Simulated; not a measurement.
# AlH2O (doublet): correlated methods under varied settings at a displaced geometry (v2)

What do other methods and options give for AlH2O (doublet) at this geometry, and how long do they take?

Method: the settings change from run to run; program: unnamed code, Gaussian basis.

36 further runs of the same task are left out: 16 for a known fault of the program, 7 that didn't finish, 13 set aside as unsound or not needed.

## Step 1: What is computed

The geometry is a PBE0/def2-TZVP stationary point (not a proven minimum) with its atoms shifted at random (size 0.100 Å).

4 atoms, charge 0, spin multiplicity 2.

Atoms are counted from 1 here; the program's logs count them from 0.

Bond lengths: Al1–O2 1.696 Å, Al1–H3 1.596 Å, O2–H4 0.893 Å. Angles: O2–Al1–H3 118.1°, Al1–O2–H4 125.5°.

As a file:

```xyz
4

Al    0.0607   -0.0797    0.6298
O    -0.1042    0.0079   -1.0563
H    -0.0275    1.2773    1.4660
H     0.0556    0.7301   -1.5560
```

## Step 2: BCCD(T) on ROHF/cc-pVDZ

File in.yaml:

```yaml
crystal:
  periodic: [false, false, false]
  atoms:
    - {symbol: Al, position_ang: [0.060716, -0.079682, 0.629750]}
    - {symbol: O, position_ang: [-0.104158, 0.007913, -1.056350]}
    - {symbol: H, position_ang: [-0.027538, 1.277293, 1.466047]}
    - {symbol: H, position_ang: [0.055571, 0.730105, -1.555987]}
basis:
  gaussian: {orbitals: cc-pVDZ}
magnetization: {spin_polarized: false, initial_magnetization: 1}
correlation: {method: bccd_t, electrons: outside_noble_gas, diis_vectors: 12}
scf: {lower_state_search: off}
output: {forces: true}
```

Run with:

```sh
> dft run in.yaml --threads 1 --pin off --events-out ev --progress --plain --max-ram 2393MiB
```

Output (excerpt; [...] marks lines left out):

```text
Functional definition: HF
  name "HF"
  cite "Fock, Z. Phys. 61, 126 (1930) doi:10.1007/BF01340294"
  parent pbe
[...]
395 factors; integrals over basis functions are off by at most 1.1e-3 eV
[...]
mean field -8651.88756421 eV, -317.9510035249 hartree, gradient 3.7e-6 eV, S^2 0.750000; 0 other end points of the search recorded, 0 dependent functions left out
6 core orbitals not correlated: weight in the atoms' cores, before any rotation towards them, 1.000 or more for the frozen orbitals, at most 0.000 for the correlated occupied ones
reference -8651.88756421 eV, -317.9510035249 hartree; 6, 5 occupied and 30, 31 virtual orbitals, 395 factors
second order -6.44942099 eV of doubles, -0.01469093 eV of singles
cycle   1  -6.65335851 eV  change   -1.9e-1 eV  update   7.1e-2
[...]
cycle  14  -6.88316462 eV  change    6.8e-7 eV  update   1.3e-6
perturbative correction -0.15254084 eV, -0.0056057724 hartree
[...]
Total energy: -8658.92326967 eV, -318.2095609314 hartree
Atom 0 at     0.060716    -0.079682     0.629750 Å, force    -0.024531    -0.259486     1.152663 eV/Å
Atom 1 at    -0.104158     0.007913    -1.056350 Å, force    -0.763478    -3.894992     1.511506 eV/Å
Atom 2 at    -0.027538     1.277293     1.466047 Å, force     0.061974     0.188338     0.147885 eV/Å
Atom 3 at     0.055571     0.730105    -1.555987 Å, force     0.726034     3.966140    -2.812053 eV/Å
Dipole moment:     0.100930     0.157651    -0.021975 e Å
Checks for a lower state left out: starts, cluster_reference, orbital_swaps, neighbouring_geometries, increment
```

It took 5.5 s on 1 thread of AMD EPYC, shared host.

From the report: correlation -7.0357 eV; largest double amplitude 0.04.

## Step 3: CCSD on UHF/def2-SVPD

File in.yaml:

```yaml
crystal:
  periodic: [false, false, false]
  atoms:
    - {symbol: Al, position_ang: [0.060716, -0.079682, 0.629750]}
    - {symbol: O, position_ang: [-0.104158, 0.007913, -1.056350]}
    - {symbol: H, position_ang: [-0.027538, 1.277293, 1.466047]}
    - {symbol: H, position_ang: [0.055571, 0.730105, -1.555987]}
basis:
  gaussian: {orbitals: def2-SVPD, point_charges: [{charge: 0.50, position_ang: [2.683, 0.787, -0.539]}]}
magnetization: {spin_polarized: true, initial_magnetization: 1}
correlation: {method: ccsd, electrons: outside_noble_gas}
scf: {lower_state_search: full}
```

Same command.

Output (excerpt; [...] marks lines left out):

```text
Functional definition: HF
  name "HF"
  cite "Fock, Z. Phys. 61, 126 (1930) doi:10.1007/BF01340294"
  parent pbe
[...]
591 factors; integrals over basis functions are off by at most 9.9e-4 eV
[...]
mean field -8648.29146983 eV, -317.8188494937 hartree, gradient 1.5e-6 eV, S^2 0.756541; 3 other end points of the search recorded, 0 dependent functions left out
determinant -8648.29146983 eV, -317.8188494937 hartree, with singles and doubles -8655.53641750 eV, -318.0850964097 hartree
determinant -8646.14704210 eV, -317.7400432281 hartree, with singles and doubles -8653.43104457 eV, -318.0077253819 hartree
6 core orbitals not correlated: weight in the atoms' cores, before any rotation towards them, 1.000 or more for the frozen orbitals, at most 0.000 for the correlated occupied ones
reference -8648.29146983 eV, -317.8188494937 hartree; 6, 5 occupied and 51, 52 virtual orbitals, 591 factors
second order -6.83512178 eV of doubles, -0.00000000 eV of singles
cycle   1  -7.22342635 eV  change   -1.8e-1 eV  update   2.2e-2
[...]
cycle  10  -7.24244316 eV  change    2.3e-6 eV  update   8.5e-6
Total energy: -8655.53391299 eV, -318.0850043708 hartree
```

Wall time 6 s (1 thread of AMD EPYC, shared host).

From the report: ⟨S²⟩ of the determinant 0.757 (pure doublet: 0.75); correlation -7.2424 eV; T1 0.019; largest double amplitude 0.03.

## Step 4: BCCD on ROHF/cc-pVDZ

File in.yaml:

```yaml
crystal:
  periodic: [false, false, false]
  atoms:
    - {symbol: Al, position_ang: [0.060716, -0.079682, 0.629750]}
    - {symbol: O, position_ang: [-0.104158, 0.007913, -1.056350]}
    - {symbol: H, position_ang: [-0.027538, 1.277293, 1.466047]}
    - {symbol: H, position_ang: [0.055571, 0.730105, -1.555987]}
basis:
  gaussian: {orbitals: cc-pVDZ, point_charges: [{charge: -0.50, position_ang: [2.957, -0.679, 0.303]}]}
magnetization: {spin_polarized: false, initial_magnetization: 1}
hamiltonian: {pseudopotentials: {relativity: scalar}}
correlation: {method: bccd, electrons: all}
output: {forces: true}
```

Same command.

Output (excerpt; [...] marks lines left out):

```text
Functional definition: HF
  name "HF"
  cite "Fock, Z. Phys. 61, 126 (1930) doi:10.1007/BF01340294"
  parent pbe
[...]
395 factors; integrals over basis functions are off by at most 1.1e-3 eV
[...]
mean field -8664.33870911 eV, -318.4085746601 hartree, gradient 2.6e-6 eV, S^2 0.750000; 1 other end points of the search recorded, 0 dependent functions left out
determinant -8664.33870911 eV, -318.4085746601 hartree, with singles and doubles -8671.39077665 eV, -318.6677333622 hartree
determinant -8660.88101841 eV, -318.2815068705 hartree, with singles and doubles -8668.19990078 eV, -318.5504708367 hartree
reference -8664.33870911 eV, -318.4085746601 hartree; 12, 11 occupied and 30, 31 virtual orbitals, 395 factors
second order -6.62245452 eV of doubles, -0.01346726 eV of singles
cycle   1  -7.03850986 eV  change    1.4e-2 eV  update   7.9e-3
[...]
cycle  10  -7.03983458 eV  change    7.8e-7 eV  update   1.6e-6
[...]
Total energy: -8671.37854369 eV, -318.6672838092 hartree
Relativity: scalar
Atom 0 at     0.060716    -0.079682     0.629750 Å, force     0.410622    -0.490075     1.087312 eV/Å
Atom 1 at    -0.104158     0.007913    -1.056350 Å, force    -1.027609    -3.662321     1.362601 eV/Å
Atom 2 at    -0.027538     1.277293     1.466047 Å, force     0.103106     0.237135     0.116507 eV/Å
Atom 3 at     0.055571     0.730105    -1.555987 Å, force     0.872674     3.774345    -2.652728 eV/Å
Dipole moment:     0.344261     0.106275    -0.018269 e Å
```

Wall time 13 s (1 thread of AMD EPYC, shared host).

From the report: correlation -7.0398 eV; largest double amplitude 0.03.

## Step 5: CASSCF(3,10)/6-31G

File in.yaml:

```yaml
crystal:
  periodic: [false, false, false]
  atoms:
    - {symbol: Al, position_ang: [0.060716, -0.079682, 0.629750]}
    - {symbol: O, position_ang: [-0.104158, 0.007913, -1.056350]}
    - {symbol: H, position_ang: [-0.027538, 1.277293, 1.466047]}
    - {symbol: H, position_ang: [0.055571, 0.730105, -1.555987]}
basis:
  gaussian: {orbitals: 6-31G}
magnetization: {spin_polarized: false, initial_magnetization: 1}
correlation: {active_space: {window: {electrons: 3, orbitals: 10}, states: [{multiplicity: 2, weights: [1, 1]}], root: 1}}
```

The command is unchanged.

Output:

```text
Functional definition: HF
  name "HF"
  cite "Fock, Z. Phys. 61, 126 (1930) doi:10.1007/BF01340294"
  parent pbe
  exchange = exact_x
  correlation = 0
512 factors; integrals over basis functions are off by at most 1.5e-7 eV
mean field evaluation 1: about -8647.0689 eV, gradient 3.6e1 eV
mean field evaluation 2: about -8647.0739 eV, gradient 3.6e1 eV
mean field evaluation 4: about -8650.0078 eV, gradient 1.6e0 eV
mean field evaluation 8: about -8650.0488 eV, gradient 6.3e-2 eV
mean field -8650.04886380 eV, -317.8834325309 hartree, gradient 2.2e-6 eV, S^2 0.750000; 0 other end points of the search recorded, 0 dependent functions left out
reference -8650.04886380 eV, -317.8834325309 hartree; 12, 11 occupied and 14, 15 virtual orbitals, 512 factors
state -8650.66528083 eV, -317.9060854388 hartree
state -8647.94813699 eV, -317.8062322445 hartree
Total energy: -8647.94813699 eV, -317.8062322445 hartree
```

Run time: 7 s. Hardware: 1 thread of AMD EPYC, shared host.

From the report: 450 determinants; active occupations (of the averaged states) 1.94, 0.53, 0.50, 0.02, 0.00, 0.00, 0.00, 0.00, 0.00, 0.00.

## Step 6: CASCI(3,5)/6-31G

Changes to in.yaml since step 5:

```diff
@@ -10,2 +10,2 @@
 magnetization: {spin_polarized: false, initial_magnetization: 1}
-correlation: {active_space: {window: {electrons: 3, orbitals: 10}, states: [{multiplicity: 2, weights: [1, 1]}], root: 1}}
+correlation: {active_space: {window: {electrons: 3, orbitals: 5}, fixed_orbitals: true, states: [{multiplicity: 2, weights: [1, 0.5, 0.5]}, {multiplicity: 4, weights: [1]}], root: 0}}
```

Launched as before.

Output:

```text
Functional definition: HF
  name "HF"
  cite "Fock, Z. Phys. 61, 126 (1930) doi:10.1007/BF01340294"
  parent pbe
  exchange = exact_x
  correlation = 0
512 factors; integrals over basis functions are off by at most 1.5e-7 eV
mean field evaluation 1: about -8647.0689 eV, gradient 3.6e1 eV
mean field evaluation 2: about -8647.0739 eV, gradient 3.6e1 eV
mean field evaluation 4: about -8650.0078 eV, gradient 1.6e0 eV
mean field evaluation 8: about -8650.0488 eV, gradient 6.3e-2 eV
mean field -8650.04886380 eV, -317.8834325309 hartree, gradient 2.2e-6 eV, S^2 0.750000; 0 other end points of the search recorded, 0 dependent functions left out
reference -8650.04886380 eV, -317.8834325309 hartree; 12, 11 occupied and 14, 15 virtual orbitals, 512 factors
state -8650.08497572 eV, -317.8847596195 hartree
state -8646.76360976 eV, -317.7627016719 hartree
state -8644.21955356 eV, -317.6692093307 hartree
state -8643.17971423 eV, -317.6309959404 hartree
Total energy: -8650.08497572 eV, -317.8847596195 hartree
```

It took 0.43 s on 1 thread of AMD EPYC, shared host.

From the report: 50 determinants; active occupations (of the averaged states) 1.65, 0.68, 0.50, 0.16, 0.00.

## Step 7: CCSD(T) on ROHF/6-31G

Changes to in.yaml since step 6:

```diff
@@ -10,2 +10,2 @@
 magnetization: {spin_polarized: false, initial_magnetization: 1}
-correlation: {active_space: {window: {electrons: 3, orbitals: 5}, fixed_orbitals: true, states: [{multiplicity: 2, weights: [1, 0.5, 0.5]}, {multiplicity: 4, weights: [1]}], root: 0}}
+correlation: {method: ccsd_t, electrons: outside_noble_gas}
```

Same command.

Output (excerpt; [...] marks lines left out):

```text
Functional definition: HF
  name "HF"
  cite "Fock, Z. Phys. 61, 126 (1930) doi:10.1007/BF01340294"
  parent pbe
[...]
278 factors; integrals over basis functions are off by at most 3.6e-4 eV
[...]
mean field -8650.04864575 eV, -317.8834245178 hartree, gradient 2.1e-6 eV, S^2 0.750000; 1 other end points of the search recorded, 0 dependent functions left out
determinant -8650.04864575 eV, -317.8834245178 hartree, with singles and doubles -8654.39805438 eV, -318.0432623369 hartree
determinant -8647.05641230 eV, -317.7734619669 hartree, with singles and doubles -8651.65185253 eV, -317.9423412804 hartree
6 core orbitals not correlated: weight in the atoms' cores, before any rotation towards them, 1.000 or more for the frozen orbitals, at most 0.000 for the correlated occupied ones
reference -8650.04864575 eV, -317.8834245178 hartree; 6, 5 occupied and 14, 15 virtual orbitals, 278 factors
second order -4.04157466 eV of doubles, -0.01149287 eV of singles
cycle   1  -4.34991966 eV  change   -5.1e-4 eV  update   9.2e-4
[...]
cycle   7  -4.35029182 eV  change   -1.5e-7 eV  update   4.8e-6
perturbative correction -0.06660894 eV, -0.0024478335 hartree
Total energy: -8654.46554651 eV, -318.0457426268 hartree
```

Run time: 0.79 s. Hardware: 1 thread of AMD EPYC, shared host.

From the report: correlation -4.4169 eV; T1 0.022; largest double amplitude 0.03.

## Step 8: HF/cc-pVDZ

Changes to in.yaml since step 7:

```diff
@@ -8,4 +8,6 @@
 basis:
-  gaussian: {orbitals: 6-31G}
-magnetization: {spin_polarized: false, initial_magnetization: 1}
-correlation: {method: ccsd_t, electrons: outside_noble_gas}
+  gaussian: {orbitals: cc-pVDZ}
+magnetization: {spin_polarized: true, initial_magnetization: 1}
+hamiltonian: {xc: hf}
+scf: {lower_state_search: light}
+output: {orbitals: {seedname: orbitals}}
```

Same command.

Output:

```text
Functional definition: HF
  name "HF"
  cite "Fock, Z. Phys. 61, 126 (1930) doi:10.1007/BF01340294"
  parent pbe
  exchange = exact_x
  correlation = 0
395 factors; integrals over basis functions are off by at most 1.1e-3 eV
mean field evaluation 1: about -8648.7634 eV, gradient 2.6e1 eV
mean field evaluation 2: about -8648.7663 eV, gradient 2.6e1 eV
mean field evaluation 4: about -8651.8255 eV, gradient 2.0e0 eV
mean field evaluation 8: about -8651.9178 eV, gradient 1.5e-1 eV
mean field -8651.91848318 eV, -317.9521397761 hartree, gradient 1.9e-5 eV, S^2 0.755647; 0 other end points of the search recorded, 0 dependent functions left out
reference -8651.91848318 eV, -317.9521397761 hartree; 12, 11 occupied and 30, 31 virtual orbitals, 395 factors
Total energy: -8651.91848318 eV, -317.9521397761 hartree
```

It took 0.34 s on 1 thread of AMD EPYC, shared host.

From the report: ⟨S²⟩ of the determinant 0.756 (pure doublet: 0.75).

## Step 9: CCSD/cc-pVDZ

Changes to in.yaml since step 8:

```diff
@@ -8,6 +8,5 @@
 basis:
-  gaussian: {orbitals: cc-pVDZ}
+  gaussian: {orbitals: cc-pVDZ, point_charges: [{charge: -0.50, position_ang: [3.546, 0.858, 0.031]}]}
 magnetization: {spin_polarized: true, initial_magnetization: 1}
-hamiltonian: {xc: hf}
-scf: {lower_state_search: light}
-output: {orbitals: {seedname: orbitals}}
+hamiltonian: {xc: {name: r2SCAN}}
+correlation: {method: ccsd, electrons: valence}
```

The command is unchanged.

Output (excerpt; [...] marks lines left out):

```text
Functional definition: r2SCAN
  name "r2SCAN"
  cite "Furness, Kaplan, Ning, Perdew & Sun, J. Phys. Chem. Lett. 11, 8208 (2020) doi:10.1021/acs.jpclett.0c02405"
  cite "Furness, Kaplan, Ning, Perdew & Sun, J. Phys. Chem. Lett. 11, 9248 (2020) doi:10.1021/acs.jpclett.0c03077"
  parent r2scan
[...]
395 factors; integrals over basis functions are off by at most 1.1e-3 eV
[...]
mean field -8674.56460852 eV, -318.7843695319 hartree, gradient 1.5e-6 eV, S^2 0.753911; 0 other end points of the search recorded, 0 dependent functions left out
6 core orbitals not correlated: weight in the atoms' cores, before any rotation towards them, 1.000 or more for the frozen orbitals, at most 0.000 for the correlated occupied ones
reference -8651.84583829 eV, -317.9494701253 hartree; 6, 5 occupied and 30, 31 virtual orbitals, 395 factors
second order -6.71909186 eV of doubles, -0.18737113 eV of singles
cycle   1  -6.83601303 eV  change    6.6e-2 eV  update   7.6e-2
[...]
cycle  10  -7.08811662 eV  change    2.8e-6 eV  update   9.4e-6
Total energy: -8658.93395491 eV, -318.2099536066 hartree
```

Run time: 3.2 s. Hardware: 1 thread of AMD EPYC, shared host.

From the report: ⟨S²⟩ of the determinant 0.754 (pure doublet: 0.75); correlation -7.0881 eV; T1 0.014; largest double amplitude 0.03. The orbitals are Kohn-Sham ones, so correlation energy and T1 don't compare with those on Hartree-Fock orbitals.

## Step 10: MP2 on ROHF/cc-pVDZ

File in.yaml:

```yaml
crystal:
  periodic: [false, false, false]
  atoms:
    - {symbol: Al, position_ang: [0.060716, -0.079682, 0.629750]}
    - {symbol: O, position_ang: [-0.104158, 0.007913, -1.056350]}
    - {symbol: H, position_ang: [-0.027538, 1.277293, 1.466047]}
    - {symbol: H, position_ang: [0.055571, 0.730105, -1.555987]}
basis:
  gaussian: {orbitals: cc-pVDZ}
magnetization: {spin_polarized: false, initial_magnetization: 1}
correlation: {method: mp2, electrons: outside_noble_gas}
```

Launched as before.

Output:

```text
Functional definition: HF
  name "HF"
  cite "Fock, Z. Phys. 61, 126 (1930) doi:10.1007/BF01340294"
  parent pbe
  exchange = exact_x
  correlation = 0
395 factors; integrals over basis functions are off by at most 1.1e-3 eV
mean field evaluation 1: about -8648.7805 eV, gradient 3.7e1 eV
mean field evaluation 2: about -8648.7833 eV, gradient 3.7e1 eV
mean field evaluation 4: about -8651.8299 eV, gradient 1.9e0 eV
mean field evaluation 8: about -8651.8874 eV, gradient 1.0e-1 eV
mean field -8651.88756421 eV, -317.9510035249 hartree, gradient 3.7e-6 eV, S^2 0.750000; 0 other end points of the search recorded, 0 dependent functions left out
mean field evaluation 16: about -8651.8255 eV, gradient 2.0e0 eV
6 core orbitals not correlated: weight in the atoms' cores, before any rotation towards them, 1.000 or more for the frozen orbitals, at most 0.000 for the correlated occupied ones
reference -8651.88756421 eV, -317.9510035249 hartree; 6, 5 occupied and 30, 31 virtual orbitals, 395 factors
second order -6.44942099 eV of doubles, -0.01469093 eV of singles
Total energy: -8658.35167614 eV, -318.1885552565 hartree
```

It took 0.52 s on 1 thread of AMD EPYC, shared host.

## Step 11: All runs side by side

Where basis and cores are those of an earlier UCCSDT(Q)/cc-pVDZ run (-8658.9536 eV), and the state is the same kind, the miss against it is given.

```
                                                       level         correlated  functions  energy (eV)  from UCCSDT(Q) (meV)    time
                                     BCCD(T) on ROHF/cc-pVDZ  outside noble gas         42   -8658.9233                  30.3   5.5 s
               CCSD on UHF/def2-SVPD (beside a point charge)  outside noble gas         63   -8655.5339                           6 s
BCCD on ROHF/cc-pVDZ (beside a point charge, relativity set)                all         42   -8671.3785                          13 s
           CASSCF(3,10)/6-31G (excited root 1 of an average)                            26   -8647.9481                           7 s
                CASCI(3,5)/6-31G (lowest root of an average)                            26   -8650.0850                        0.43 s
                                       CCSD(T) on ROHF/6-31G  outside noble gas         26   -8654.4655                        0.79 s
                                                  HF/cc-pVDZ                            42   -8651.9185                7035.1  0.34 s
    CCSD/cc-pVDZ (beside a point charge, on r2SCAN orbitals)            valence         42   -8658.9340                         3.2 s
                                         MP2 on ROHF/cc-pVDZ  outside noble gas         42   -8658.3517                 601.9  0.52 s
```

## Step 12: Outcome

```
quantity                                                               value
    runs                                                                   9
quickest                                                  HF/cc-pVDZ, 0.34 s
 slowest  BCCD on ROHF/cc-pVDZ (beside a point charge, relativity set), 13 s
```

Total energies in different bases, with other cores or another treatment of relativity can't be set against each other. BCCD on ROHF/cc-pVDZ (beside a point charge, relativity set) took 38 times as long as HF/cc-pVDZ; the jobs differ in more than the method. Among the correlated runs with a miss given, it spans +30 to +602 meV. Hartree-Fock, CASSCF and CASCI lack dynamic correlation by design.
